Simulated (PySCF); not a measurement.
# C3H7NO2: NMR shifts, electronic excitations and K edges in gas and solvents

Aim: compute the NMR shifts, electronic excitations and K edges of C3H7NO2 (`CCC[N+](=O)[O-]`), and see what a dielectric continuum does where one was used.

The runs use PySCF 2.14.0, with density-fitted response routines of our own; the level of theory stands in each step. All values are computed, except where a source is named. Atoms count from 0, in the outputs and in this text.

**Experimental background.**

From Pretsch, Buehlmann, Badertscher, Structure Determination of Organic Compounds, 4th ed. (2009), for a solution: 13C shift of C2 against TMS 77.4 ppm; 13C shift of C1 against TMS 21.2 ppm; 13C shift of C0 against TMS 10.8 ppm; 1H shift of H11, H12 against TMS 4.28 ppm; 1H shift of H9, H10 against TMS 2.01 ppm; 1H shift of H6, H7, H8 against TMS 1.03 ppm.

The runs below are set against these values where they give the same quantity.

## Step 1: The molecule as given

13 atoms, charge 0, multiplicity 1; geometry from: GFN2-xTB. The atoms were then displaced at random by about 0.01 Å, so the start is not that level's minimum.

Bonds of the start (Å): C0–C1 1.49, C1–C2 1.52, C2–N3 1.51, N3–O4 1.19, N3–O5 1.21, C0–H6 1.09, C0–H7 1.11, C0–H8 1.11, C1–H9 1.08, C1–H10 1.10, C2–H11 1.08, C2–H12 1.08.

## Step 2: Optimising the geometry at PBE0-D3(BJ)/def2-SVP

The job: settings as JSON, then the geometry in Å.

```
{"job": {"xc": "PBE0", "basis": "def2-SVP", "d3": "d3bj", "grid": 1, "shake": 0.01, "kind": "geom"}, "charge": 0, "multiplicity": 1}
C     -1.418140     0.436510     0.189920
C     -0.508480    -0.737150     0.052610
C      0.796780    -0.360090    -0.638470
N      1.638490     0.476900     0.289400
O      2.248220    -0.107970     1.124120
O      1.524770     1.677590     0.166270
H     -2.324920     0.175070     0.730710
H     -1.718740     0.830430    -0.801000
H     -0.962180     1.284570     0.739790
H     -0.986510    -1.515230    -0.527040
H     -0.288780    -1.152110     1.048300
H      0.635220     0.219990    -1.529860
H      1.370060    -1.245400    -0.855070
```

Launch:

```bash
$ OMP_NUM_THREADS=1 python probes_run.py task.json out
```

One launch serves the whole session: the jobs run in the order shown.

The log of the run:

```text
step   0  E = -323.04848621  max force = 0.032442
step   1  E = -323.05202192  max force = 0.008297
step   2  E = -323.05219392  max force = 0.005182
step   3  E = -323.05226328  max force = 0.003171
step   4  E = -323.05231451  max force = 0.004841
step   5  E = -323.05238163  max force = 0.002522
step   6  E = -323.05244224  max force = 0.001721
step   7  E = -323.05251013  max force = 0.000429
step   8  E = -323.05253868  max force = 0.000668
step   9  E = -323.05258744  max force = 0.002434
step  10  E = -323.05253324  max force = 0.005192
step  11  E = -323.05270825  max force = 0.003990
step  12  E = -323.05281954  max force = 0.002229
step  13  E = -323.05292999  max force = 0.000631
step  14  E = -323.05294982  max force = 0.000821
step  15  E = -323.05297551  max force = 0.000556
step  16  E = -323.05298230  max force = 0.000258
optimisation converged
```

It took 73 s on 1 thread of Intel Xeon Platinum 8375C at 2.90GHz, shared host; peak memory 0.52 GiB.

Step by step: (the energy doesn't fall at every step)

| step | energy from step 0 (eV) | largest force component (eV/Å) |
| --- | --- | --- |
| 0 | 0.0000 | 1.6682 |
| 1 | -0.0962 | 0.4266 |
| 2 | -0.1009 | 0.2665 |
| 3 | -0.1028 | 0.1631 |
| 4 | -0.1042 | 0.2489 |
| 5 | -0.1060 | 0.1297 |
| 6 | -0.1076 | 0.0885 |
| 7 | -0.1095 | 0.0221 |
| 8 | -0.1103 | 0.0343 |
| 9 | -0.1116 | 0.1252 |
| 10 | -0.1101 | 0.2670 |
| 11 | -0.1149 | 0.2052 |
| 12 | -0.1179 | 0.1146 |
| 13 | -0.1209 | 0.0324 |
| 14 | -0.1215 | 0.0422 |
| 15 | -0.1222 | 0.0286 |
| 16 | -0.1223 | 0.0133 |

Close pairs (by a distance rule), those that changed most:

| bond | before (Å) | after (Å) | change (Å) |
| --- | --- | --- | --- |
| C0–C1 | 1.491 | 1.520 | +0.029 |
| C2–H12 | 1.077 | 1.101 | +0.024 |
| C2–H11 | 1.076 | 1.098 | +0.022 |
| N3–O4 | 1.188 | 1.209 | +0.021 |
| C1–H9 | 1.082 | 1.103 | +0.021 |
| C1–C2 | 1.524 | 1.512 | -0.012 |
| C0–H6 | 1.088 | 1.100 | +0.012 |
| C0–H8 | 1.109 | 1.101 | -0.008 |

The next job starts from the end point, and lists it.

| at the end point | value |
| --- | --- |
| point group (found at 0.08 Å tolerance) | C1 |
| rotational constants (GHz, main isotopes) | 6.651, 2.427, 2.276 |
| dipole moment (D) | 3.56 |

## Step 3: Shielding tensors: PBE0/pcSseg-1 in chloroform

The job: settings as JSON, then the geometry in Å.

```
{"job": {"kind": "nmr", "xc": "PBE0", "basis": "pcSseg-1", "solvent": "chloroform", "pop": true}, "charge": 0, "multiplicity": 1}
C     -1.392705     0.283732     0.560593
C     -0.421603    -0.790801     0.099060
C      0.691813    -0.267158    -0.779513
N      1.597939     0.688079    -0.056261
O      1.792097     0.491221     1.120868
O      2.098052     1.567601    -0.715434
H     -2.211458    -0.154137     1.149626
H     -1.841774     0.816774    -0.292548
H     -0.887968     1.024804     1.198781
H     -0.951667    -1.564176    -0.481052
H      0.028775    -1.297856     0.965591
H      0.336044     0.283268    -1.659903
H      1.359642    -1.073278    -1.120137
```

Level: GIAO PBE0/pcSseg-1 NMR shielding, non-relativistic, IEF-PCM chloroform.

The log of the run:

```text
coarse grid: 10832 points
cycle   1  E = -322.9738908577  dE =  1.038e+00  |g| = 1.126e+00  |ddm| = 3.136e+00
cycle   2  E = -322.5404617431  dE =  4.334e-01  |g| = 2.012e+00  |ddm| = 1.512e+00
cycle   3  E = -323.1999755371  dE = -6.595e-01  |g| = 9.587e-02  |ddm| = 9.763e-01
cycle   4  E = -323.2012279747  dE = -1.252e-03  |g| = 6.052e-02  |ddm| = 1.063e-01
cycle   5  E = -323.2020706118  dE = -8.426e-04  |g| = 9.120e-03  |ddm| = 4.629e-02
cycle   6  E = -323.2020835137  dE = -1.290e-05  |g| = 4.721e-03  |ddm| = 8.073e-03
cycle   7  E = -323.2020868681  dE = -3.354e-06  |g| = 2.006e-03  |ddm| = 3.769e-03
final grid: 104640 points
cycle   8  E = -323.2581537751  dE = -1.096e-05  |g| = 1.451e-02  |ddm| = 2.314e-02
cycle   9  E = -323.2580775692  dE =  7.621e-05  |g| = 2.534e-02  |ddm| = 2.328e-02
cycle  10  E = -323.2581900746  dE = -1.125e-04  |g| = 3.865e-03  |ddm| = 1.518e-02
cycle  11  E = -323.2581928593  dE = -2.785e-06  |g| = 8.000e-04  |ddm| = 2.668e-03
cycle  12  E = -323.2581929719  dE = -1.126e-07  |g| = 1.733e-04  |ddm| = 5.418e-04
cycle  13  E = -323.2581929776  dE = -5.713e-09  |g| = 3.131e-05  |ddm| = 1.183e-04
cycle  14  E = -323.2581929778  dE = -2.101e-10  |g| = 8.331e-06  |ddm| = 2.898e-05
converged SCF energy = -323.2581929778

GIAO shielding tensors (ppm)
atom      isotropic    diamagn.    paramagn.     s11        s22        s33       span
  0 C      172.589     247.578     -74.989    158.674    171.639    187.454     28.780
  1 C      162.555     247.447     -84.892    155.881    161.573    170.212     14.330
  2 C      105.369     249.215    -143.846     65.950     93.030    157.128     91.179
  3 N     -154.329     311.301    -465.630   -277.243   -242.910     57.166    334.409
  4 O     -302.869     399.931    -702.800   -687.158   -425.447    203.999    891.158
  5 O     -329.605     397.554    -727.158   -707.599   -426.059    144.843    852.442
  6 H       30.104      28.366       1.738     25.649     27.369     37.293     11.644
  7 H       30.487      29.539       0.949     26.376     28.236     36.851     10.475
  8 H       30.278      30.085       0.194     25.887     29.597     35.351      9.463
  9 H       29.722      29.480       0.242     25.149     27.908     36.109     10.960
 10 H       28.975      30.106      -1.131     25.373     26.754     34.798      9.425
 11 H       27.154      30.128      -2.974     23.927     27.262     30.273      6.347
 12 H       26.815      28.277      -1.462     23.912     26.031     30.501      6.589
```

It took 11 s on 1 thread of Intel Xeon Platinum 8375C at 2.90GHz, shared host; peak memory 0.78 GiB.

The references, computed at this level on geometries of the same kind, shield at (ppm): 1H TMS 31.25, 13C TMS 185.2, 15N NH3 267.8, 17O H2O 341.0. Their shielding less the atom's gives the shift. The references are single molecules in the same continuum, so shifts against H2O, NH3, PH3, H3PO4 or CFCl3 are not on the usual liquid scales and can be off by tens of ppm. Atoms listed in one row are averaged.

| atoms | environment | σ (ppm) | δ (ppm) | measured |
| --- | --- | --- | --- | --- |
| C2 | sp3 CH2 bonded to N | 105.4 | 79.8 | 77.4 |
| C1 | sp3 CH2 | 162.6 | 22.6 | 21.2 |
| C0 | methyl carbon | 172.6 | 12.6 | 10.8 |
| H11, H12 | hydrogen on an sp3 CH2 bonded to N | 26.98 | 4.26 | 4.28 |
| H9, H10 | hydrogen on an sp3 CH2 | 29.35 | 1.90 | 2.01 |
| H6, H7, H8 | hydrogen on a methyl carbon | 30.29 | 0.96 | 1.03 |
| N3 | nitro nitrogen | -154.3 | 422.1 | – |
| O4, O5 | oxygen bonded to N | -316.2 | 657.2 | – |

Measured data from: solution, not stated per compound (mostly CDCl3 or CCl4); Pretsch, Buehlmann, Badertscher, Structure Determination of Organic Compounds, 4th ed. (2009), against TMS.

The run also stored atomic charges by several schemes (e):

| atoms | Mulliken | IAO | Hirshfeld | ESP fit |
| --- | --- | --- | --- | --- |
| C0 | -0.30 | -0.42 | -0.12 | -0.35 |
| C1 | -0.30 | -0.26 | -0.07 | 0.20 |
| C2 | -0.03 | -0.20 | -0.01 | -0.22 |
| N3 | 0.29 | 0.58 | 0.25 | 0.80 |
| O4, O5 | -0.34 | -0.40 | -0.21 | -0.47 |

Mayer bond orders: C0–C1 1.04, C1–C2 1.04, C2–N3 0.78, N3–O4 1.58, N3–O5 1.59.

## Step 4: NMR shieldings: PBE0/pcSseg-1 in tetrahydrofuran

Same as in step 3 but for these lines:

```diff
@@ -1,2 +1,2 @@
-{"job": {"kind": "nmr", "xc": "PBE0", "basis": "pcSseg-1", "solvent": "chloroform", "pop": true}, "charge": 0, "multiplicity": 1}
+{"job": {"kind": "nmr", "xc": "PBE0", "basis": "pcSseg-1", "solvent": "tetrahydrofuran", "pop": false}, "charge": 0, "multiplicity": 1}
 C     -1.392705     0.283732     0.560593
```

With the program's defaults for keys left out, this is: GIAO PBE0/pcSseg-1 NMR shielding, non-relativistic, IEF-PCM tetrahydrofuran.

The log of the run:

```text
coarse grid: 10832 points
cycle   1  E = -322.9760682848  dE =  1.036e+00  |g| = 1.124e+00  |ddm| = 3.136e+00
cycle   2  E = -322.5479122073  dE =  4.282e-01  |g| = 2.003e+00  |ddm| = 1.493e+00
cycle   3  E = -323.2010441793  dE = -6.531e-01  |g| = 9.469e-02  |ddm| = 9.637e-01
cycle   4  E = -323.2022722273  dE = -1.228e-03  |g| = 5.952e-02  |ddm| = 1.048e-01
cycle   5  E = -323.2030909369  dE = -8.187e-04  |g| = 8.250e-03  |ddm| = 4.536e-02
cycle   6  E = -323.2031041961  dE = -1.326e-05  |g| = 2.337e-03  |ddm| = 6.804e-03
cycle   7  E = -323.2031050443  dE = -8.482e-07  |g| = 9.955e-04  |ddm| = 2.044e-03
final grid: 104640 points
cycle   8  E = -323.2591775329  dE = -1.502e-05  |g| = 1.323e-02  |ddm| = 2.248e-02
cycle   9  E = -323.2591223052  dE =  5.523e-05  |g| = 2.220e-02  |ddm| = 2.027e-02
cycle  10  E = -323.2592087374  dE = -8.643e-05  |g| = 2.668e-03  |ddm| = 1.257e-02
cycle  11  E = -323.2592100631  dE = -1.326e-06  |g| = 7.013e-04  |ddm| = 1.900e-03
cycle  12  E = -323.2592101463  dE = -8.319e-08  |g| = 1.939e-04  |ddm| = 5.105e-04
cycle  13  E = -323.2592101534  dE = -7.124e-09  |g| = 2.715e-05  |ddm| = 1.272e-04
cycle  14  E = -323.2592101536  dE = -1.547e-10  |g| = 8.000e-06  |ddm| = 2.529e-05
converged SCF energy = -323.2592101536

GIAO shielding tensors (ppm)
atom      isotropic    diamagn.    paramagn.     s11        s22        s33       span
  0 C      172.651     247.632     -74.981    158.763    171.678    187.512     28.749
  1 C      162.541     247.440     -84.899    155.897    161.501    170.226     14.329
  2 C      105.076     249.237    -144.161     65.663     92.299    157.267     91.604
  3 N     -155.544     311.327    -466.872   -276.832   -247.336     57.535    334.367
  4 O     -300.705     400.058    -700.763   -683.778   -423.000    204.661    888.439
  5 O     -326.837     397.687    -724.524   -703.269   -423.177    145.935    849.204
  6 H       30.103      28.375       1.728     25.649     27.367     37.293     11.645
  7 H       30.469      29.534       0.935     26.354     28.214     36.839     10.485
  8 H       30.305      30.129       0.176     25.918     29.634     35.363      9.446
  9 H       29.683      29.438       0.245     25.105     27.855     36.088     10.983
 10 H       28.987      30.130      -1.143     25.385     26.772     34.802      9.417
 11 H       27.116      30.092      -2.976     23.878     27.242     30.229      6.351
 12 H       26.767      28.206      -1.439     23.851     25.985     30.464      6.612
```

Run time: 9.5 s. Hardware: 1 thread of Intel Xeon Platinum 8375C at 2.90GHz, shared host; peak memory 0.79 GiB.

Key values: δ C2 80.2, C1 22.7, C0 12.6, N3 423.6, H11 4.30, H9 1.91 ppm (means over like atoms).

## Step 5: Nuclear shieldings: WP04/pcSseg-1 in chloroform

Same as in step 4 but for these lines:

```diff
@@ -1,2 +1,2 @@
-{"job": {"kind": "nmr", "xc": "PBE0", "basis": "pcSseg-1", "solvent": "tetrahydrofuran", "pop": false}, "charge": 0, "multiplicity": 1}
+{"job": {"kind": "nmr", "xc": "WP04", "basis": "pcSseg-1", "solvent": "chloroform", "pop": false}, "charge": 0, "multiplicity": 1}
 C     -1.392705     0.283732     0.560593
```

Level: GIAO WP04/pcSseg-1 NMR shielding, non-relativistic, IEF-PCM chloroform.

The log of the run:

```text
coarse grid: 10832 points
cycle   1  E = -330.2826851262  dE =  9.856e-01  |g| = 1.407e+00  |ddm| = 3.215e+00
cycle   2  E = -329.4858474673  dE =  7.968e-01  |g| = 2.598e+00  |ddm| = 2.012e+00
cycle   3  E = -330.6151875148  dE = -1.129e+00  |g| = 2.217e-01  |ddm| = 1.383e+00
cycle   4  E = -330.6228298887  dE = -7.642e-03  |g| = 1.286e-01  |ddm| = 2.302e-01
cycle   5  E = -330.6251551820  dE = -2.325e-03  |g| = 7.987e-02  |ddm| = 1.089e-01
cycle   6  E = -330.6263093543  dE = -1.154e-03  |g| = 1.581e-02  |ddm| = 5.300e-02
cycle   7  E = -330.6263590755  dE = -4.972e-05  |g| = 3.030e-03  |ddm| = 1.122e-02
cycle   8  E = -330.6263608030  dE = -1.728e-06  |g| = 5.341e-04  |ddm| = 2.231e-03
final grid: 104640 points
cycle   9  E = -330.7082545501  dE = -3.721e-05  |g| = 1.115e-02  |ddm| = 2.581e-02
cycle  10  E = -330.7082036926  dE =  5.086e-05  |g| = 2.011e-02  |ddm| = 1.783e-02
cycle  11  E = -330.7082777657  dE = -7.407e-05  |g| = 2.590e-03  |ddm| = 1.127e-02
cycle  12  E = -330.7082790772  dE = -1.312e-06  |g| = 3.754e-04  |ddm| = 1.543e-03
cycle  13  E = -330.7082790619  dE =  1.531e-08  |g| = 4.805e-04  |ddm| = 4.870e-04
cycle  14  E = -330.7082791053  dE = -4.337e-08  |g| = 4.253e-05  |ddm| = 2.965e-04
cycle  15  E = -330.7082791056  dE = -3.414e-10  |g| = 1.467e-05  |ddm| = 3.609e-05
converged SCF energy = -330.7082791056

GIAO shielding tensors (ppm)
atom      isotropic    diamagn.    paramagn.     s11        s22        s33       span
  0 C      158.532     248.432     -89.900    145.848    156.816    172.932     27.084
  1 C      147.688     249.010    -101.322    140.497    146.017    156.552     16.055
  2 C       90.427     250.593    -160.167     49.866     77.290    144.124     94.258
  3 N     -173.269     314.366    -487.635   -292.640   -264.518     37.350    329.991
  4 O     -336.276     402.194    -738.470   -734.407   -457.149    182.728    917.135
  5 O     -356.519     399.559    -756.079   -747.763   -454.634    132.839    880.603
  6 H       30.422      28.533       1.890     26.470     27.888     36.909     10.439
  7 H       30.720      30.377       0.343     26.954     28.718     36.486      9.532
  8 H       30.562      31.189      -0.628     26.597     29.924     35.164      8.567
  9 H       30.019      29.838       0.181     25.931     28.376     35.750      9.819
 10 H       29.243      30.878      -1.636     26.047     27.240     34.441      8.394
 11 H       27.420      30.881      -3.462     24.486     27.438     30.336      5.850
 12 H       27.172      28.498      -1.326     24.540     26.516     30.461      5.921
```

Wall time 9.6 s (1 thread of Intel Xeon Platinum 8375C at 2.90GHz, shared host); peak memory 0.79 GiB.

Key values: δ C2 82.7, C1 25.4, C0 14.6, N3 422.9, H11 4.25, H9 1.92 ppm (means over like atoms).

## Step 6: NMR shieldings: wB97X-D/pcSseg-1 in chloroform

Same as in step 5 but for these lines:

```diff
@@ -1,2 +1,2 @@
-{"job": {"kind": "nmr", "xc": "WP04", "basis": "pcSseg-1", "solvent": "chloroform", "pop": false}, "charge": 0, "multiplicity": 1}
+{"job": {"kind": "nmr", "xc": "wB97X-D", "basis": "pcSseg-1", "solvent": "chloroform", "pop": false}, "charge": 0, "multiplicity": 1}
 C     -1.392705     0.283732     0.560593
```

Level: GIAO wB97X-D/pcSseg-1 NMR shielding, non-relativistic, IEF-PCM chloroform.

The log of the run:

```text
coarse grid: 10832 points
cycle   1  E = -323.1979160707  dE =  1.188e+00  |g| = 1.192e+00  |ddm| = 3.106e+00
cycle   2  E = -322.9873546850  dE =  2.106e-01  |g| = 1.729e+00  |ddm| = 1.353e+00
cycle   3  E = -323.4544053128  dE = -4.671e-01  |g| = 6.124e-02  |ddm| = 7.716e-01
cycle   4  E = -323.4550910024  dE = -6.857e-04  |g| = 2.583e-02  |ddm| = 5.683e-02
cycle   5  E = -323.4552374117  dE = -1.464e-04  |g| = 7.362e-03  |ddm| = 2.146e-02
cycle   6  E = -323.4552514203  dE = -1.401e-05  |g| = 3.556e-03  |ddm| = 7.750e-03
cycle   7  E = -323.4552536703  dE = -2.250e-06  |g| = 1.917e-03  |ddm| = 3.307e-03
final grid: 104640 points
cycle   8  E = -323.5114352974  dE = -1.803e-04  |g| = 5.648e-03  |ddm| = 3.369e-02
cycle   9  E = -323.5114323909  dE =  2.907e-06  |g| = 7.815e-03  |ddm| = 8.563e-03
cycle  10  E = -323.5114424830  dE = -1.009e-05  |g| = 8.939e-04  |ddm| = 4.271e-03
cycle  11  E = -323.5114426009  dE = -1.179e-07  |g| = 6.971e-04  |ddm| = 1.178e-03
cycle  12  E = -323.5114426877  dE = -8.688e-08  |g| = 1.325e-04  |ddm| = 4.561e-04
cycle  13  E = -323.5114426916  dE = -3.899e-09  |g| = 3.830e-05  |ddm| = 1.500e-04
cycle  14  E = -323.5114426922  dE = -5.732e-10  |g| = 1.051e-05  |ddm| = 6.834e-05
converged SCF energy = -323.5114426922

GIAO shielding tensors (ppm)
atom      isotropic    diamagn.    paramagn.     s11        s22        s33       span
  0 C      172.535     247.510     -74.975    159.100    171.681    186.824     27.724
  1 C      162.984     247.463     -84.479    156.174    162.320    170.459     14.285
  2 C      104.762     249.365    -144.603     64.615     92.080    157.592     92.977
  3 N     -162.104     311.875    -473.978   -287.682   -256.601     57.972    345.654
  4 O     -305.591     400.572    -706.164   -690.387   -429.793    203.406    893.793
  5 O     -331.402     398.215    -729.617   -710.618   -430.657    147.069    857.687
  6 H       30.208      28.455       1.753     25.770     27.469     37.385     11.615
  7 H       30.579      29.717       0.862     26.454     28.354     36.928     10.474
  8 H       30.389      30.315       0.073     26.004     29.709     35.453      9.449
  9 H       29.879      29.634       0.245     25.346     28.033     36.258     10.911
 10 H       29.100      30.303      -1.203     25.533     26.875     34.893      9.360
 11 H       27.269      30.334      -3.065     24.045     27.333     30.429      6.384
 12 H       26.972      28.424      -1.452     24.093     26.207     30.616      6.523
```

Wall time 12 s (1 thread of Intel Xeon Platinum 8375C at 2.90GHz, shared host); peak memory 0.8 GiB.

Key values: δ C2 80.5, C1 22.3, C0 12.7, N3 428.3, H11 4.24, H9 1.87 ppm (means over like atoms).

## Step 7: Excited states and response: B3LYP/def2-SVPD

Same as in step 6 but for these lines:

```diff
@@ -1,2 +1,2 @@
-{"job": {"kind": "nmr", "xc": "wB97X-D", "basis": "pcSseg-1", "solvent": "chloroform", "pop": false}, "charge": 0, "multiplicity": 1}
+{"job": {"kind": "uv", "xc": "B3LYP", "basis": "def2-SVPD", "dynamic": true, "nstates": 6, "ntriplets": 0}, "charge": 0, "multiplicity": 1}
 C     -1.392705     0.283732     0.560593
```

Method: TDDFT B3LYP/def2-SVPD, vertical, gas phase, core orbitals frozen in the response.

The log of the run:

```text
coarse grid: 10832 points
cycle   1  E = -323.1104837728  dE =  9.860e-01  |g| = 1.159e+00  |ddm| = 4.866e+00
cycle   2  E = -322.5186577003  dE =  5.918e-01  |g| = 2.202e+00  |ddm| = 3.102e+00
cycle   3  E = -323.3593167687  dE = -8.407e-01  |g| = 1.174e-01  |ddm| = 2.088e+00
cycle   4  E = -323.3605875103  dE = -1.271e-03  |g| = 9.859e-02  |ddm| = 2.254e-01
cycle   5  E = -323.3622792157  dE = -1.692e-03  |g| = 5.169e-02  |ddm| = 1.210e-01
cycle   6  E = -323.3627919522  dE = -5.127e-04  |g| = 8.429e-03  |ddm| = 4.512e-02
cycle   7  E = -323.3628061966  dE = -1.424e-05  |g| = 1.819e-03  |ddm| = 9.844e-03
cycle   8  E = -323.3628068364  dE = -6.398e-07  |g| = 4.501e-04  |ddm| = 2.258e-03
final grid: 104640 points
cycle   9  E = -323.4285424475  dE = -3.425e-05  |g| = 5.654e-03  |ddm| = 9.119e-02
cycle  10  E = -323.4285316873  dE =  1.076e-05  |g| = 9.361e-03  |ddm| = 1.502e-02
cycle  11  E = -323.4285491810  dE = -1.749e-05  |g| = 1.341e-03  |ddm| = 9.076e-03
cycle  12  E = -323.4285495058  dE = -3.248e-07  |g| = 4.257e-04  |ddm| = 1.441e-03
cycle  13  E = -323.4285495265  dE = -2.068e-08  |g| = 2.808e-04  |ddm| = 5.459e-04
cycle  14  E = -323.4285495419  dE = -1.543e-08  |g| = 2.985e-05  |ddm| = 2.505e-04
cycle  15  E = -323.4285495421  dE = -1.949e-10  |g| = 8.249e-06  |ddm| = 5.794e-05
converged SCF energy = -323.4285495421

Static polarisability (au): isotropic 55.165, principal 48.822 54.470 62.203

Singlet excitations
state   eV       nm        f      main configurations
  1   4.2829    289.5   0.00005   H->L 0.98
  2   4.6196    268.4   0.00003   H-1->L 0.98
  3   6.7128    184.7   0.00582   H-3->L 0.90, H-2->L 0.09
  4   7.0049    177.0   0.10965   H-2->L 0.61, H-4->L 0.25
  5   7.1503    173.4   0.03424   H-4->L 0.47, H-5->L 0.28, H-2->L 0.19
  6   7.1996    172.2   0.02243   H-5->L 0.69, H-4->L 0.26
```

It took 17 s on 1 thread of Intel Xeon Platinum 8375C at 2.90GHz, shared host; peak memory 0.9 GiB.

The orbitals next to the gap, with their largest atomic shares:

| orbital | eV | atoms |
| --- | --- | --- |
| HOMO−3 | -9.93 | C1 27 %, C0 22 %, H10 15 % |
| HOMO−2 | -9.09 | O5 43 %, O4 42 %, N3 13 % |
| HOMO−1 | -8.74 | O4 50 %, O5 20 %, N3 13 % |
| HOMO | -8.48 | O5 56 %, O4 29 %, N3 5 % |
| LUMO | -2.25 | N3 37 %, O5 28 %, O4 28 % |
| LUMO+1 | 0.19 | C2 16 %, C0 14 %, C1 14 % |
| LUMO+2 | 0.98 | C0 20 %, H12 13 %, H6 12 % |

With each of the 6 states as a Gaussian band of 0.4 eV half-width at 1/e, the curve within the window shown has maxima at 175 nm (ε 6,600) L/(mol cm). Beyond the last state computed it falls off for lack of states. The curve at chosen wavelengths:

| nm | ε (L/mol/cm) |
| --- | --- |
| 165 | 2131 |
| 172 | 5875 |
| 179 | 5923 |
| 186 | 2730 |
| 192 | 874 |
| 199 | 155 |
| 206 | 20 |
| 213 | 2 |
| 220 | 0 |
| 227 | 0 |
| 233 | 0 |
| 240 | 0 |
| 247 | 1 |
| 254 | 1 |
| 261 | 2 |
| 268 | 2 |
| 274 | 3 |
| 281 | 3 |
| 288 | 3 |
| 295 | 2 |
| 302 | 2 |
| 309 | 1 |
| 315 | 1 |
| 322 | 1 |
| 329 | 0 |
| 336 | 0 |

Ground-state properties from the same run:

| property | computed |
| --- | --- |
| dipole moment (D) | 3.77 |
| polarisability (Å³) | 8.17 |
| HOMO–LUMO gap (eV) | 6.23 |
| −ε(HOMO) (eV) | 8.48 |
| C6 with itself (au) | 1396 |

(Part 1 of 2 ends here.)
